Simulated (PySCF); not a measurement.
# BH₂Cl: electronic structure in real space, part 3 of 3

For BH₂Cl, the scripts below analyse its density (charges, bond critical points, surface potential), see where an electron leaves and enters and measure its response to a uniform field.

PySCF 2.14.0; Gaussian basis, gas phase. The steps go on from the part before.

**6. Response to an electric field (PBE0/def2-tzvp)**

Input file input.py:

```python
import numpy as np
from pyscf import gto, scf, dft
from pyscf.scf import atom_ks, atom_hf
from scipy.linalg import block_diag

def solve(mol, dm0=None, hcore=None):
    mf = (dft.UKS if mol.spin else dft.RKS)(mol, xc='pbe0')
    mf.grids.level = 3
    mf = mf.density_fit(auxbasis='def2-universal-jkfit')
    mf.conv_tol, mf.max_cycle = 1e-8, 80
    if hcore is not None:
        mf.get_hcore = lambda *args: hcore
    mf.kernel(dm0)
    if not mf.converged:
        mf = mf.newton().run(mf.mo_coeff, mf.mo_occ, max_cycle=30)
    assert mf.converged, 'SCF not converged'
    return mf

mol = gto.M(atom='''
Cl    -0.53551     0.00000     0.00000
B      1.13813     0.00000     0.00000
H      1.70656     1.02488     0.00000
H      1.70655    -1.02488     0.00000
''', basis='def2-tzvp', charge=0, spin=0, verbose=4)
field = np.array([0.004, 0.0, 0.0])  # atomic units
mol.set_common_orig(mol.atom_charges() @ mol.atom_coords() / mol.atom_charges().sum())
mf = solve(mol)
out = dict(dm0=mf.make_rdm1(), d0=mf.dip_moment(unit='AU'), e0=mf.e_tot)
for name, sign in (('p', 1), ('m', -1)):
    h = mf.get_hcore() + sign * np.einsum('x,xij->ij', field, mol.intor('int1e_r'))
    mi = solve(mol, mf.make_rdm1(), h)
    out.update({'dm' + name: mi.make_rdm1(), 'd' + name: mi.dip_moment(unit='AU'), 'e' + name: mi.e_tot})
# spherically averaged free atoms, for the promolecule
atm = atom_ks.get_atm_nrks(mol, xc='pbe0')
pro = block_diag(*[(atm[a[0]][2] * atm[a[0]][3]) @ atm[a[0]][2].T for a in mol._atom])
np.savez('result.npz', pro=pro, **out)
```

Command:

```
$ OMP_NUM_THREADS=1 python input.py
```

The program printed:

```text
[ENV] PYSCF_TMPDIR <dir>
[ENV] PYSCF_MAX_MEMORY 2200
[INPUT] verbose = 4
[INPUT] num. atoms = 4
[INPUT] num. electrons = 24
[INPUT] charge = 0
[INPUT] spin (= nelec alpha-beta = 2S) = 0
[INPUT] symmetry False subgroup None
[INPUT] Mole.unit = angstrom
[INPUT] Symbol           X                Y                Z      unit          X                Y                Z       unit  Magmom
[INPUT]  1 Cl    -0.535510000000   0.000000000000   0.000000000000 AA   -1.011967236966   0.000000000000   0.000000000000 Bohr   0.0
[INPUT]  2 B      1.138130000000   0.000000000000   0.000000000000 AA    2.150753994151   0.000000000000   0.000000000000 Bohr   0.0
[INPUT]  3 H      1.706560000000   1.024880000000   0.000000000000 AA    3.224931015138   1.936742510544   0.000000000000 Bohr   0.0
[INPUT]  4 H      1.706550000000  -1.024880000000   0.000000000000 AA    3.224912117877  -1.936742510544   0.000000000000 Bohr   0.0

nuclear repulsion = 38.9474705145265
number of shells = 32
number of NR pGTOs = 125
number of NR cGTOs = 80
basis = def2-tzvp
ecp = {}

******** <class 'pyscf.df.df_jk.DFRKS'> ********
method = DFRKS
initial guess = minao
damping factor = 0
level_shift factor = 0
DIIS = <class 'pyscf.scf.diis.CDIIS'>
diis_start_cycle = 1
diis_space = 8
diis_damp = 0
SCF conv_tol = 1e-08
SCF conv_tol_grad = None
SCF max_cycles = 80
direct_scf = False
XC library pyscf.dft.libxc version 7.0.0
    S. Lehtola, C. Steigemann, M. J.T. Oliveira, and M. A.L. Marques.,  SoftwareX 7, 1–5 (2018)
XC functionals = pbe0
    C. Adamo and V. Barone.,  J. Chem. Phys. 110, 6158 (1999)
    M. Ernzerhof and G. E. Scuseria.,  J. Chem. Phys. 110, 5029 (1999)
radial grids:
    Treutler-Ahlrichs [JCP 102, 346 (1995); DOI:10.1063/1.469408] (M4) radial grids

becke partition: Becke, JCP 88, 2547 (1988); DOI:10.1063/1.454033
pruning grids: <function nwchem_prune at 0xeb77795bb100>
grids dens level: 3
symmetrized grids: False
atomic radii adjust function: <function treutler_atomic_radii_adjust at 0xeb77795bb060>
small_rho_cutoff = 0
Set gradient conv threshold to 0.0001
Initial guess from minao.
tot grids = 52544
******** <class 'pyscf.df.df.DF'> ********
auxbasis = def2-universal-jkfit
init E= -486.155779474022
  HOMO = -0.334604012993548  LUMO = -0.110661930558237  gap/eV = 6.09377
cycle= 1 E= -486.088346294715  delta_E= 0.0674  |g|= 0.126  |ddm|= 1.43
  HOMO = -0.296778790474573  LUMO = -0.0542378995122021  gap/eV = 6.59987
cycle= 2 E= -486.09106749373  delta_E= -0.00272  |g|= 0.0889  |ddm|= 0.224
  HOMO = -0.314183085007482  LUMO = -0.0594658298066584  gap/eV = 6.93121
cycle= 3 E= -486.092739735299  delta_E= -0.00167  |g|= 0.0257  |ddm|= 0.096
  HOMO = -0.31511481410265  LUMO = -0.0621947337805757  gap/eV = 6.88231
cycle= 4 E= -486.092863234997  delta_E= -0.000123  |g|= 0.00741  |ddm|= 0.02
  HOMO = -0.314594042249915  LUMO = -0.06105649335408  gap/eV = 6.89911
cycle= 5 E= -486.092878572384  delta_E= -1.53e-05  |g|= 0.00129  |ddm|= 0.00564
  HOMO = -0.314572138750968  LUMO = -0.0610942936228014  gap/eV = 6.89748
cycle= 6 E= -486.0928790399  delta_E= -4.68e-07  |g|= 6.65e-05  |ddm|= 0.00102
  HOMO = -0.314574745521139  LUMO = -0.061107439637162  gap/eV = 6.89720
cycle= 7 E= -486.092879041331  delta_E= -1.43e-09  |g|= 1.79e-05  |ddm|= 7.96e-05
  HOMO = -0.314573035366216  LUMO = -0.0611024381471665  gap/eV = 6.89729
Extra cycle  E= -486.092879041374  delta_E= -4.39e-11  |g|= 1.29e-05  |ddm|= 2.41e-05
converged SCF energy = -486.092879041374
Dipole moment(X, Y, Z, A.U.):  0.11510, -0.00000,  0.00000

******** <class 'pyscf.df.df_jk.DFRKS'> ********
method = DFRKS
initial guess = minao
damping factor = 0
level_shift factor = 0
DIIS = <class 'pyscf.scf.diis.CDIIS'>
diis_start_cycle = 1
diis_space = 8
diis_damp = 0
SCF conv_tol = 1e-08
SCF conv_tol_grad = None
SCF max_cycles = 80
direct_scf = False
XC library pyscf.dft.libxc version 7.0.0
    S. Lehtola, C. Steigemann, M. J.T. Oliveira, and M. A.L. Marques.,  SoftwareX 7, 1–5 (2018)
XC functionals = pbe0
    C. Adamo and V. Barone.,  J. Chem. Phys. 110, 6158 (1999)
    M. Ernzerhof and G. E. Scuseria.,  J. Chem. Phys. 110, 5029 (1999)
radial grids:
    Treutler-Ahlrichs [JCP 102, 346 (1995); DOI:10.1063/1.469408] (M4) radial grids

becke partition: Becke, JCP 88, 2547 (1988); DOI:10.1063/1.454033
pruning grids: <function nwchem_prune at 0xeb77795bb100>
grids dens level: 3
symmetrized grids: False
atomic radii adjust function: <function treutler_atomic_radii_adjust at 0xeb77795bb060>
small_rho_cutoff = 0
Overwritten attributes  get_hcore  of <class 'pyscf.df.df_jk.DFRKS'>
Set gradient conv threshold to 0.0001
tot grids = 52544
******** <class 'pyscf.df.df.DF'> ********
auxbasis = def2-universal-jkfit
init E= -486.093339425756
  HOMO = -0.311930806629377  LUMO = -0.0539734255118702  gap/eV = 7.01938
cycle= 1 E= -486.093496448974  delta_E= -0.000157  |g|= 0.019  |ddm|= 0.067
  HOMO = -0.310793894565968  LUMO = -0.0566222307868998  gap/eV = 6.91636
cycle= 2 E= -486.093441809843  delta_E= 5.46e-05  |g|= 0.0248  |ddm|= 0.0319
  HOMO = -0.3113249574284  LUMO = -0.054987433768904  gap/eV = 6.97530
cycle= 3 E= -486.093609038498  delta_E= -0.000167  |g|= 0.000927  |ddm|= 0.0169
  HOMO = -0.311386186909612  LUMO = -0.0550548503608788  gap/eV = 6.97513
cycle= 4 E= -486.093609269163  delta_E= -2.31e-07  |g|= 0.000103  |ddm|= 0.000845
  HOMO = -0.311360945734474  LUMO = -0.0550192241675269  gap/eV = 6.97541
cycle= 5 E= -486.09360927245  delta_E= -3.29e-09  |g|= 4.07e-05  |ddm|= 0.000154
  HOMO = -0.311371883226009  LUMO = -0.055033626266944  gap/eV = 6.97532
Extra cycle  E= -486.093609272541  delta_E= -9.14e-11  |g|= 3.41e-05  |ddm|= 5.92e-05
converged SCF energy = -486.093609272541
Dipole moment(X, Y, Z, A.U.):  0.24980, -0.00000,  0.00000

******** <class 'pyscf.df.df_jk.DFRKS'> ********
method = DFRKS
initial guess = minao
damping factor = 0
level_shift factor = 0
DIIS = <class 'pyscf.scf.diis.CDIIS'>
diis_start_cycle = 1
diis_space = 8
diis_damp = 0
SCF conv_tol = 1e-08
SCF conv_tol_grad = None
SCF max_cycles = 80
direct_scf = False
XC library pyscf.dft.libxc version 7.0.0
    S. Lehtola, C. Steigemann, M. J.T. Oliveira, and M. A.L. Marques.,  SoftwareX 7, 1–5 (2018)
XC functionals = pbe0
    C. Adamo and V. Barone.,  J. Chem. Phys. 110, 6158 (1999)
    M. Ernzerhof and G. E. Scuseria.,  J. Chem. Phys. 110, 5029 (1999)
radial grids:
    Treutler-Ahlrichs [JCP 102, 346 (1995); DOI:10.1063/1.469408] (M4) radial grids

becke partition: Becke, JCP 88, 2547 (1988); DOI:10.1063/1.454033
pruning grids: <function nwchem_prune at 0xeb77795bb100>
grids dens level: 3
symmetrized grids: False
atomic radii adjust function: <function treutler_atomic_radii_adjust at 0xeb77795bb060>
small_rho_cutoff = 0
Set gradient conv threshold to 0.0001
tot grids = 52544
******** <class 'pyscf.df.df.DF'> ********
auxbasis = def2-universal-jkfit
init E= -486.092418656992
  HOMO = -0.316385946547705  LUMO = -0.0683044814422828  gap/eV = 6.75064
cycle= 1 E= -486.092567560051  delta_E= -0.000149  |g|= 0.0198  |ddm|= 0.0669
  HOMO = -0.318559037015255  LUMO = -0.0657021514744152  gap/eV = 6.88059
cycle= 2 E= -486.092498338086  delta_E= 6.92e-05  |g|= 0.0265  |ddm|= 0.0341
  HOMO = -0.317717688888322  LUMO = -0.0673400533010309  gap/eV = 6.81312
cycle= 3 E= -486.092690022787  delta_E= -0.000192  |g|= 0.000971  |ddm|= 0.0182
  HOMO = -0.317623241427793  LUMO = -0.0672684260617231  gap/eV = 6.81250
cycle= 4 E= -486.092690290127  delta_E= -2.67e-07  |g|= 0.000116  |ddm|= 0.000924
  HOMO = -0.317651259320336  LUMO = -0.0673050775124224  gap/eV = 6.81227
cycle= 5 E= -486.092690294076  delta_E= -3.95e-09  |g|= 4.67e-05  |ddm|= 0.000162
  HOMO = -0.317638706657789  LUMO = -0.0672897471617588  gap/eV = 6.81234
Extra cycle  E= -486.092690294204  delta_E= -1.28e-10  |g|= 3.86e-05  |ddm|= 6.82e-05
converged SCF energy = -486.092690294204
Dipole moment(X, Y, Z, A.U.): -0.02088, -0.00000, -0.00000
Spherically averaged atomic KS for {'B', 'Cl', 'H'}

******** <class 'pyscf.scf.atom_ks.AtomSphAverageRKS'> ********
method = AtomSphAverageRKS
initial guess = vsap
damping factor = 0
level_shift factor = 0
diis_start_cycle = 1
diis_space = 12
SCF conv_tol = 1e-09
SCF conv_tol_grad = None
SCF max_cycles = 50
direct_scf = True
direct_scf_tol = 1e-13
XC library pyscf.dft.libxc version 7.0.0
    S. Lehtola, C. Steigemann, M. J.T. Oliveira, and M. A.L. Marques.,  SoftwareX 7, 1–5 (2018)
XC functionals = pbe0
    C. Adamo and V. Barone.,  J. Chem. Phys. 110, 6158 (1999)
    M. Ernzerhof and G. E. Scuseria.,  J. Chem. Phys. 110, 5029 (1999)
radial grids:
    Treutler-Ahlrichs [JCP 102, 346 (1995); DOI:10.1063/1.469408] (M4) radial grids

becke partition: Becke, JCP 88, 2547 (1988); DOI:10.1063/1.454033
pruning grids: <function nwchem_prune at 0xeb77795bb100>
grids dens level: 3
symmetrized grids: False
atomic radii adjust function: <function treutler_atomic_radii_adjust at 0xeb77795bb060>
User specified grid scheme (100, 434)
small_rho_cutoff = 0
Set gradient conv threshold to 3.16228e-05
tot grids = 23744
init E= -420.987135549502
cycle= 1 E= -420.990990767478  delta_E= -0.00386  |g|=    0  |ddm|= 0.126
cycle= 2 E= -420.991144507578  delta_E= -0.000154  |g|=    0  |ddm|= 0.0466
cycle= 3 E= -420.991228147212  delta_E= -8.36e-05  |g|=    0  |ddm|= 0.0273
cycle= 4 E= -420.99123476347  delta_E= -6.62e-06  |g|=    0  |ddm|= 0.0124
cycle= 5 E= -420.991239638553  delta_E= -4.88e-06  |g|=    0  |ddm|= 0.00621
cycle= 6 E= -420.991239825862  delta_E= -1.87e-07  |g|=    0  |ddm|= 0.00209
cycle= 7 E= -420.991239963748  delta_E= -1.38e-07  |g|=    0  |ddm|= 0.00104
cycle= 8 E= -420.991239969049  delta_E= -5.3e-09  |g|=    0  |ddm|= 0.000351
cycle= 9 E= -420.991239972952  delta_E= -3.9e-09  |g|=    0  |ddm|= 0.000176
cycle= 10 E= -420.991239973102  delta_E= -1.5e-10  |g|=    0  |ddm|= 5.91e-05
Extra cycle  E= -420.991239973168  delta_E= -6.62e-11  |g|=    0  |ddm|= 3.92e-05
Atomic HF for atom  Cl  converged. SCF energy = -420.991239973168

******** <class 'pyscf.scf.atom_ks.AtomSphAverageRKS'> ********
method = AtomSphAverageRKS
initial guess = vsap
damping factor = 0
level_shift factor = 0
diis_start_cycle = 1
diis_space = 12
SCF conv_tol = 1e-09
SCF conv_tol_grad = None
SCF max_cycles = 50
direct_scf = True
direct_scf_tol = 1e-13
XC library pyscf.dft.libxc version 7.0.0
    S. Lehtola, C. Steigemann, M. J.T. Oliveira, and M. A.L. Marques.,  SoftwareX 7, 1–5 (2018)
XC functionals = pbe0
    C. Adamo and V. Barone.,  J. Chem. Phys. 110, 6158 (1999)
    M. Ernzerhof and G. E. Scuseria.,  J. Chem. Phys. 110, 5029 (1999)
radial grids:
    Treutler-Ahlrichs [JCP 102, 346 (1995); DOI:10.1063/1.469408] (M4) radial grids

becke partition: Becke, JCP 88, 2547 (1988); DOI:10.1063/1.454033
pruning grids: <function nwchem_prune at 0xeb77795bb100>
grids dens level: 3
symmetrized grids: False
atomic radii adjust function: <function treutler_atomic_radii_adjust at 0xeb77795bb060>
User specified grid scheme (100, 434)
small_rho_cutoff = 0
Set gradient conv threshold to 3.16228e-05
tot grids = 24752
init E= 14.3850547484584
cycle= 1 E= 14.3813840133342  delta_E= -0.00367  |g|=    0  |ddm|= 0.0851
cycle= 2 E= 14.3812640836216  delta_E= -0.00012  |g|=    0  |ddm|= 0.0355
cycle= 3 E= 14.3812424115094  delta_E= -2.17e-05  |g|=    0  |ddm|= 0.0138
cycle= 4 E= 14.3812378950986  delta_E= -4.52e-06  |g|=    0  |ddm|= 0.00643
cycle= 5 E= 14.3812369520705  delta_E= -9.43e-07  |g|=    0  |ddm|= 0.00293
cycle= 6 E= 14.3812367548831  delta_E= -1.97e-07  |g|=    0  |ddm|= 0.00134
cycle= 7 E= 14.3812367136747  delta_E= -4.12e-08  |g|=    0  |ddm|= 0.000612
cycle= 8 E= 14.3812367050607  delta_E= -8.61e-09  |g|=    0  |ddm|= 0.00028
cycle= 9 E= 14.3812367032603  delta_E= -1.8e-09  |g|=    0  |ddm|= 0.000128
cycle= 10 E= 14.3812367028  delta_E= -4.6e-10  |g|=    0  |ddm|= 3.29e-05
Extra cycle  E= 14.3812367027877  delta_E= -1.22e-11  |g|=    0  |ddm|= 1.06e-05
Atomic HF for atom  B  converged. SCF energy = 14.3812367027877

******** <class 'pyscf.scf.atom_ks.AtomSphAverageRKS'> ********
method = AtomSphAverageRKS
initial guess = vsap
damping factor = 0
level_shift factor = 0
diis_start_cycle = 1
diis_space = 12
SCF conv_tol = 1e-09
SCF conv_tol_grad = None
SCF max_cycles = 50
direct_scf = True
direct_scf_tol = 1e-13
XC library pyscf.dft.libxc version 7.0.0
    S. Lehtola, C. Steigemann, M. J.T. Oliveira, and M. A.L. Marques.,  SoftwareX 7, 1–5 (2018)
XC functionals = pbe0
    C. Adamo and V. Barone.,  J. Chem. Phys. 110, 6158 (1999)
    M. Ernzerhof and G. E. Scuseria.,  J. Chem. Phys. 110, 5029 (1999)
radial grids:
    Treutler-Ahlrichs [JCP 102, 346 (1995); DOI:10.1063/1.469408] (M4) radial grids

becke partition: Becke, JCP 88, 2547 (1988); DOI:10.1063/1.454033
pruning grids: <function nwchem_prune at 0xeb77795bb100>
grids dens level: 3
symmetrized grids: False
atomic radii adjust function: <function treutler_atomic_radii_adjust at 0xeb77795bb060>
User specified grid scheme (100, 434)
small_rho_cutoff = 0
Set gradient conv threshold to 3.16228e-05
tot grids = 26240
init E= 38.5227475127801
cycle= 1 E= 38.512072343532  delta_E= -0.0107  |g|=    0  |ddm|= 0.281
cycle= 2 E= 38.5120143465234  delta_E= -5.8e-05  |g|=    0  |ddm|= 0.0157
cycle= 3 E= 38.5120139047757  delta_E= -4.42e-07  |g|=    0  |ddm|= 0.00174
cycle= 4 E= 38.5120139015042  delta_E= -3.27e-09  |g|=    0  |ddm|= 0.000124
cycle= 5 E= 38.5120139014848  delta_E= -1.94e-11  |g|=    0  |ddm|= 6.32e-06
Extra cycle  E= 38.5120139014798  delta_E= -5.06e-12  |g|=    0  |ddm|= 5.82e-06
Atomic HF for atom  H  converged. SCF energy = 38.5120139014798
```

Run time: 6.3 s. Hardware: 1 thread of Arm Neoverse V2, shared host; peak memory 0.3 GiB.

**7. Post-processing**

Change of the density in a field of 0.21 V/Å.

The induced dipole is 0.34 D (along the field); α along this axis, from the fields in both directions, is 34 bohr³ (5.0 Å³).

Electrons gather most on Cl1 (Hirshfeld charge changes by −0.019 e) and leave B2 most (+0.008 e); 0.031 electrons are displaced in all.

**8. Outcome**

This closing draws on all 3 parts.

| quantity | value |
| --- | --- |
| dipole moment (PBE0/def2-tzvp) | 0.29 D |
| HOMO, LUMO (PBE0/def2-tzvp) | -8.56, -1.66 eV |
| vertical ionisation energy (PBE0/def2-tzvp) | 11.23 eV |
| polarisability along the field (PBE0/def2-tzvp) | 33.8 bohr³ |

**Reading.** At PBE0/def2-tzvp: The highest Hirshfeld charge is on B2 (+0.13 e), the lowest on H3 and H4 (−0.05 e). The ionisation energy from two SCF runs, 11.23 eV, lies 2.7 eV above −ε(HOMO) = 8.56 eV of the same level, PBE0/def2-tzvp, since self-interaction lifts this functional's HOMO. The geometry was not optimised at these levels.
